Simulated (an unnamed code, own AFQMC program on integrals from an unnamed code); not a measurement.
# AlNH (doublet): AFQMC on the coupled-cluster ladder at angle Al1–N2–H3 = 124.7°, cc-pVDZ, part 2 of 2

unnamed code, Gaussian basis, and an in-house AFQMC program on its integrals; all values are calculated; cc-pVDZ, frozen cores. Earlier steps stand in the parts before.

**9. CCSDT(Q) on UHF**

Contents of in.yaml:

```yaml
crystal:
  periodic: [false, false, false]
  atoms:
    - {symbol: Al, position_ang: [0.000000, 0.064423, 0.632099]}
    - {symbol: N, position_ang: [0.000000, -0.166208, -1.089952]}
    - {symbol: H, position_ang: [0.000000, 0.585141, -1.774300]}
basis:
  gaussian: {orbitals: cc-pVDZ}
magnetization: {spin_polarized: true, initial_magnetization: 1}
correlation: {method: ccsdt_q, electrons: outside_noble_gas}
```

On the command line:

```sh
> dft run in.yaml --threads 1 --pin off --events-out ev --progress --plain --max-ram 1382MiB
```

Standard output:

```text
Functional definition: HF
  name "HF"
  cite "Fock, Z. Phys. 61, 126 (1930) doi:10.1007/BF01340294"
  parent pbe
  exchange = exact_x
  correlation = 0
686 factors; integrals over basis functions are off by at most 1.2e-7 eV
mean field evaluation 1: about -8072.8420 eV, gradient 3.0e1 eV
mean field evaluation 2: about -8072.8444 eV, gradient 3.0e1 eV
mean field evaluation 4: about -8078.1463 eV, gradient 3.0e0 eV
mean field evaluation 8: about -8078.9387 eV, gradient 7.9e-1 eV
mean field evaluation 16: about -8078.9912 eV, gradient 5.6e-6 eV
mean field evaluation 32: about -8078.1434 eV, gradient 3.0e0 eV
mean field evaluation 64: about -8078.9912 eV, gradient 1.7e-5 eV
mean field evaluation 96: about -8079.0170 eV, gradient 4.3e-6 eV
mean field evaluation 128: about -8078.9896 eV, gradient 3.9e-1 eV
mean field evaluation 160: about -8077.8697 eV, gradient 4.6e0 eV
mean field evaluation 192: about -8075.8840 eV, gradient 4.5e0 eV
mean field evaluation 224: about -8078.8986 eV, gradient 8.3e-1 eV
mean field evaluation 256: about -8078.9665 eV, gradient 1.6e0 eV
mean field evaluation 288: about -8079.0489 eV, gradient 5.5e-2 eV
mean field evaluation 320: about -8078.0281 eV, gradient 1.2e-1 eV
mean field evaluation 352: about -8077.4771 eV, gradient 1.3e1 eV
mean field evaluation 384: about -8077.9860 eV, gradient 8.5e-1 eV
mean field evaluation 416: about -8075.5297 eV, gradient 1.4e-1 eV
mean field evaluation 448: about -8073.1249 eV, gradient 1.0e1 eV
mean field evaluation 480: about -8077.3331 eV, gradient 2.6e0 eV
mean field evaluation 512: about -8077.6819 eV, gradient 2.4e-1 eV
mean field evaluation 544: about -8077.6821 eV, gradient 2.4e-1 eV
mean field evaluation 576: about -8075.3647 eV, gradient 6.3e-3 eV
mean field evaluation 608: about -8074.8329 eV, gradient 5.8e-1 eV
mean field evaluation 640: about -8073.6978 eV, gradient 6.9e-1 eV
mean field evaluation 672: about -8073.1266 eV, gradient 3.1e0 eV
mean field evaluation 704: about -8073.1214 eV, gradient 1.6e0 eV
mean field evaluation 736: about -8069.3273 eV, gradient 3.7e0 eV
mean field evaluation 768: about -8068.7057 eV, gradient 1.2e1 eV
mean field evaluation 800: about -8076.6385 eV, gradient 1.2e-1 eV
mean field evaluation 832: about -8079.0146 eV, gradient 2.2e-2 eV
mean field evaluation 864: about -8076.8895 eV, gradient 2.6e-2 eV
mean field evaluation 896: about -8077.9536 eV, gradient 1.5e0 eV
mean field evaluation 928: about -8077.6463 eV, gradient 2.9e-1 eV
mean field evaluation 960: about -8077.6641 eV, gradient 1.6e-1 eV
mean field evaluation 992: about -8077.6643 eV, gradient 1.6e-1 eV
mean field evaluation 1024: about -8073.6966 eV, gradient 7.8e0 eV
mean field evaluation 1056: about -8078.9909 eV, gradient 1.4e-1 eV
mean field evaluation 1088: about -8079.0163 eV, gradient 7.0e-2 eV
mean field evaluation 1120: about -8078.0297 eV, gradient 9.8e-4 eV
mean field evaluation 1152: about -8079.0166 eV, gradient 1.1e-1 eV
mean field evaluation 1184: about -8079.0170 eV, gradient 1.8e-3 eV
mean field evaluation 1216: about -8078.9912 eV, gradient 5.6e-6 eV
mean field -8079.05357870 eV, -296.8997428381 hartree, gradient 2.3e-6 eV, S^2 0.934677; 21 other end points of the search recorded, 0 dependent functions left out
determinant -8079.05357870 eV, -296.8997428381 hartree, with singles and doubles -8084.68415523 eV, -297.1066627090 hartree
determinant -8079.01700850 eV, -296.8983989080 hartree, with singles and doubles -8084.63086775 eV, -297.1047044301 hartree
determinant -8078.99123044 eV, -296.8974515816 hartree, with singles and doubles -8084.78651297 eV, -297.1104242865 hartree
determinant -8078.02972012 eV, -296.8621167291 hartree, with singles and doubles -8084.34297324 eV, -297.0941245021 hartree
determinant -8077.97548611 eV, -296.8601236659 hartree, with singles and doubles -8084.57530114 eV, -297.1026623951 hartree
determinant -8076.88948372 eV, -296.8202138143 hartree, with singles and doubles -8081.69838515 eV, -296.9969376824 hartree
determinant -8076.63902618 eV, -296.8110096696 hartree, with singles and doubles -8083.01032326 eV, -297.0451505187 hartree
determinant -8076.21850803 eV, -296.7955559124 hartree, with singles and doubles -8081.06200175 eV, -296.9735510236 hartree
determinant -8075.67153253 eV, -296.7754549339 hartree, with singles and doubles -8081.27087434 eV, -296.9812269499 hartree
determinant -8079.05357870 eV, -296.8997428381 hartree, with singles and doubles -8084.76809521 eV, -297.1097474464 hartree
determinant -8079.01700850 eV, -296.8983989080 hartree, with singles and doubles -8084.63161401 eV, -297.1047318546 hartree
determinant -8078.99123044 eV, -296.8974515816 hartree, with singles and doubles -8084.82103390 eV, -297.1116929072 hartree
determinant -8078.02972012 eV, -296.8621167291 hartree, with singles and doubles -8084.54409332 eV, -297.1015155287 hartree
determinant -8077.97548611 eV, -296.8601236659 hartree, with singles and doubles -8084.65917493 eV, -297.1057446997 hartree
6 core orbitals not correlated: weight in the atoms' cores, before any rotation towards them, 1.000 or more for the frozen orbitals, at most 0.000 for the correlated occupied ones
reference -8078.99123044 eV, -296.8974515816 hartree; 5, 4 occupied and 26, 27 virtual orbitals, 686 factors
second order -4.89498166 eV of doubles, -0.00000000 eV of singles
cycle   1  -5.30342062 eV  change   -4.1e-1 eV  update   1.0e-1
cycle   2  -5.64571621 eV  change   -3.4e-1 eV  update   5.7e-2
cycle   3  -5.93756078 eV  change   -2.9e-1 eV  update   4.7e-2
cycle   4  -5.96424499 eV  change   -2.7e-2 eV  update   2.9e-2
cycle   5  -5.99487555 eV  change   -3.1e-2 eV  update   2.2e-2
cycle   6  -6.04442776 eV  change   -5.0e-2 eV  update   1.7e-2
cycle   7  -6.06078591 eV  change   -1.6e-2 eV  update   1.3e-2
cycle   8  -6.08713979 eV  change   -2.6e-2 eV  update   8.8e-3
cycle   9  -6.10173099 eV  change   -1.5e-2 eV  update   4.6e-3
cycle  10  -6.09975048 eV  change    2.0e-3 eV  update   2.5e-3
cycle  11  -6.10618124 eV  change   -6.4e-3 eV  update   1.4e-3
cycle  12  -6.10564658 eV  change    5.3e-4 eV  update   6.4e-4
cycle  13  -6.10622758 eV  change   -5.8e-4 eV  update   3.9e-4
cycle  14  -6.10650728 eV  change   -2.8e-4 eV  update   2.1e-4
cycle  15  -6.10654880 eV  change   -4.2e-5 eV  update   1.4e-4
cycle  16  -6.10642582 eV  change    1.2e-4 eV  update   8.6e-5
cycle  17  -6.10636227 eV  change    6.4e-5 eV  update   6.1e-5
cycle  18  -6.10629703 eV  change    6.5e-5 eV  update   4.0e-5
cycle  19  -6.10628470 eV  change    1.2e-5 eV  update   2.4e-5
cycle  20  -6.10629564 eV  change   -1.1e-5 eV  update   1.2e-5
cycle  21  -6.10629766 eV  change   -2.0e-6 eV  update   5.9e-6
cycle  22  -6.10629893 eV  change   -1.3e-6 eV  update   3.9e-6
cycle  23  -6.10629895 eV  change   -1.4e-8 eV  update   2.2e-6
cycle  24  -6.10629813 eV  change    8.1e-7 eV  update   1.2e-6
cycle  25  -6.10629812 eV  change    1.5e-8 eV  update   7.7e-7
cycle  26  -6.10629878 eV  change   -6.6e-7 eV  update   5.6e-7
cycle  27  -6.10629919 eV  change   -4.1e-7 eV  update   4.1e-7
cycle  28  -6.10629981 eV  change   -6.2e-7 eV  update   2.8e-7
cycle  29  -6.10630007 eV  change   -2.6e-7 eV  update   1.8e-7
perturbative correction -0.03468002 eV, -0.0012744672 hartree
Total energy: -8085.13221053 eV, -297.1231284374 hartree
```

Wall time 29 s (1 thread of Intel Xeon Platinum 8259CL at 2.50GHz (Skylake/Cascade Lake), shared host).

From the report: ⟨S²⟩ of the determinant 0.956 (pure doublet: 0.75); correlation -6.1410 eV; T1 0.086; largest double amplitude 0.11.

**10. Phaseless AFQMC, CISD trial on UHF**

It reads the integrals that the CCSD(T) run on this determinant wrote.

On the command line:

```sh
> afqmc ham --method phaseless --trial cisd --walkers 60 --populations 1 --least-time 40 --time-step 0.005 --steps-per-block 50 --equilibration-blocks 28 --max-blocks 300 --target-error 0.00036 --factor-cut 1e-05 --start spin_pure --seed 313 --release-times 0.24,0.51,0.99,1.62,2.4 --release-step 0.03 --release-every 4 --taylor-order 6
```

Standard output:

```text
orbitals 31  electrons 5 4  factors 227 of 362
reference energy -296.89744861 Eh
CCSD correlation -0.21424079 Eh in 18 cycles, weight of the determinant in the CISD state 0.7932
energy of the start -297.102270 Eh
 block  time / (1/Eh)  mean weight  energy / Eh
     1     0.250  0.9978  -297.104687
     2     0.500  0.9998  -297.109020
     3     0.750  1.0019  -297.111360
     4     1.000  1.0013  -297.109753
     5     1.250  0.9984  -297.112704
     6     1.500  1.0025  -297.112131
     7     1.750  1.0013  -297.111123
     8     2.000  1.0018  -297.114647
     9     2.250  0.9991  -297.114643
    10     2.500  1.0000  -297.124676
    17     4.250  0.9986  -297.121578
    25     6.250  0.9994  -297.118431
    33     8.250  1.0019  -297.117429
    41    10.250  1.0002  -297.122276
    49    12.250  1.0013  -297.117395
    57    14.250  1.0021  -297.124542
    65    16.250  1.0000  -297.128793
    73    18.250  1.0006  -297.110158
    81    20.250  0.9991  -297.137219
    89    22.250  0.9985  -297.128902
    97    24.250  1.0001  -297.122823
   105    26.250  0.9995  -297.133083
   113    28.250  1.0009  -297.114591
   121    30.250  0.9999  -297.123950
   129    32.250  1.0021  -297.122050
   137    34.250  1.0016  -297.128925
   145    36.250  1.0009  -297.118980
   153    38.250  1.0000  -297.118317
   161    40.250  1.0006  -297.121779
   169    42.250  0.9995  -297.113487
   177    44.250  1.0019  -297.119424
   185    46.250  1.0020  -297.124703
   193    48.250  0.9981  -297.117960
   201    50.250  1.0002  -297.116471
   209    52.250  0.9974  -297.120943
   217    54.250  0.9967  -297.131736
   225    56.250  0.9998  -297.113973
   233    58.250  1.0002  -297.111331
   241    60.250  1.0010  -297.137263
   249    62.250  0.9997  -297.112647
   257    64.250  1.0008  -297.119385
   265    66.250  0.9997  -297.134543
   273    68.250  0.9999  -297.118151
   281    70.250  0.9993  -297.126460
   289    72.250  0.9995  -297.115875
   297    74.250  1.0004  -297.148172
   305    76.250  1.0031  -297.117886
   313    78.250  1.0000  -297.116662
   321    80.250  1.0008  -297.114179
blocks merged  error / Eh  count
     1  0.000406  300
     2  0.000488  150
     4  0.000560  75
     8  0.000642  37
    16  0.000564  18
    32  0.000467  9
released: time / (1/Eh)  energy / Eh  error  mean overlap
  0.24  -297.122520  0.000712  0.9843
  0.51  -297.121241  0.000643  0.9840
  0.99  -297.121632  0.000695  0.9956
  1.62  -297.121795  0.000803  1.0013
  2.40  -297.123246  0.001126  0.9843
energy -297.121031 +/- 0.000642 Eh
```

Hardware: 1 thread of Intel Xeon Platinum 8259CL at 2.50GHz (Skylake/Cascade Lake), shared host.

Energy -8085.0751 ± 0.0175 eV. Caveats: constraint bias not in the error; error above the target.

**11. Free-projection AFQMC, single-determinant trial on UHF (settings varied)**

It reads the integrals that the CCSD(T) run on this determinant wrote.

On the command line:

```sh
> afqmc ham --method free --trial hf --walkers 200 --time-step 0.05 --max-blocks 120 --target-error 0.00072 --factor-cut 1e-05 --seed 8868 --times 0.0,0.2,0.4,0.8,1.2 --taylor-order 8
```

Standard output:

```text
orbitals 31  electrons 5 4  factors 227 of 362
reference energy -296.89744861 Eh
CCSD correlation -0.21424079 Eh in 18 cycles, weight of the determinant in the CISD state 0.7932
Error: the cluster equations did not converge
```

Hardware: 1 thread of Intel Xeon Platinum 8259CL at 2.50GHz (Skylake/Cascade Lake), shared host.

No energy. The run doesn't count as converged.

**12. Free-projection AFQMC, CISD trial on UHF (settings varied)**

It reads the integrals that the CCSD(T) run on this determinant wrote.

On the command line:

```sh
> afqmc ham --method free --trial cisd --walkers 100 --time-step 0.01 --max-blocks 60 --target-error 0.00072 --factor-cut 1e-05 --seed 8733 --times 0.0,0.4,0.8,1.6,2.4 --taylor-order 6
```

Standard output:

```text
orbitals 31  electrons 5 4  factors 227 of 362
reference energy -296.89744861 Eh
CCSD correlation -0.21424079 Eh in 18 cycles, weight of the determinant in the CISD state 0.7932
repeat  energy at the last time / Eh  error
    10  -297.121655  0.001467
    20  -297.121779  0.000942
    30  -297.122168  0.000895
    40  -297.122687  0.000739
    50  -297.121895  0.000678
time / (1/Eh)  energy / Eh  error  mean overlap
  0.00  -297.111553  0.000313  1.2615
  0.40  -297.117651  0.000447  1.2670
  0.80  -297.119608  0.000485  1.2703
  1.60  -297.121770  0.000530  1.2515
  2.40  -297.122006  0.000675  1.2586
energy -297.122006 +/- 0.000675 Eh
```

Energy -8085.1017 ± 0.0184 eV. Caveats: remainder of the start not in the error; start is not spin pure.

**13. AFQMC on the ladder**

On the UHF determinant, counted from CCSDT(Q) (a yardstick, not exact):

```csv
level,energy (eV),from CCSDT(Q) (kJ/mol),statistical error (kJ/mol)
HF,-8078.9911,+592.5,
MP2,-8083.8861,+120.2,
CCSD,-8084.8209,+30.0,
CCSD(T),-8085.0328,+9.6,
CCSDT(Q),-8085.1322,0.0,
"Phaseless AFQMC, CISD trial, step 0.005, 60 walkers",-8085.0751,+5.5,1.7
"Free-projection AFQMC, CISD trial, step 0.01, 100 walkers",-8085.1017,+2.9,1.8
```

The functionals' totals stand on their own zeros and serve differences with other points: PBE -8095.691 eV; r2SCAN -8099.534 eV; PBE0 -8096.183 eV; B3LYP -8101.699 eV; wB97M-V -8100.119 eV; B2PLYP -8096.352 eV.

**14. Results**

The summary covers parts 1 to 2.

| quantity | value |
| --- | --- |
| CCSD(T) on UHF from CCSDT(Q) | +9.6 kJ/mol |
| Phaseless AFQMC, CISD trial on UHF from CCSDT(Q) | +5.5 ± 1.7 kJ/mol |

What this shows: On UHF the phaseless walk with the CISD trial lies +5.5 kJ/mol from CCSDT(Q), 3 times its error bar. Error bars are statistical and leave out the constraint, the time step and what remains of the start.
